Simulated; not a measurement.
**Question.** SbTeI in space group C2/m (No. 12; Sb on 4i, Te on 4i, I on 4i) is relaxed with DFT-PBE with PAW potentials. What lattice parameters of the conventional cell result?

**Answer.** a = 14.870 Å, b = 4.303 Å, c = 9.817 Å, β = 130.6°.

**Question.** Give the free coordinates with the occupied sites.

**Answer.** In one choice of origin and axes:

```json
[
 {"atom": "Sb", "site": "4i", "symmetry": "m", "x": "0.1302", "y": "0.0000", "z": "0.5032"},
 {"atom": "Te", "site": "4i", "symmetry": "m", "x": "0.1869", "y": "0.0000", "z": "0.2751"},
 {"atom": "I", "site": "4i", "symmetry": "m", "x": "0.4300", "y": "0.0000", "z": "0.2245"}
]
```

**Question.** Is it a metal or does it have a gap at this level?

**Answer.** A gap of 0.89 eV, indirect.

Measured, for comparison: gap (eV) 1.28 [optical gap; temperature not stated; phase assumed; as given in Zhao Ran, Xinjiang Wang, Yuwei Li et al., npj Computational Materials (2018), arXiv:1808.07618] against 0.89 (no spin–orbit coupling). The calculation is for a static lattice.

The first step of the workflow began from a Materials Project structure, measured or hypothetical; the Crystallography Open Database files this formula in space group No. 12, but the cells were not matched. Its standing as an ambient phase is unchecked. The PBE relaxation kept the symmetry of its start; whether a distortion lowers the energy is not shown. A crystal of weakly bound chains computed without a dispersion correction: the cell and the soft elastic constants depend strongly on that. Spin–orbit coupling is left out wherever it is not named.

Potentials: the later of the program's two PAW sets.
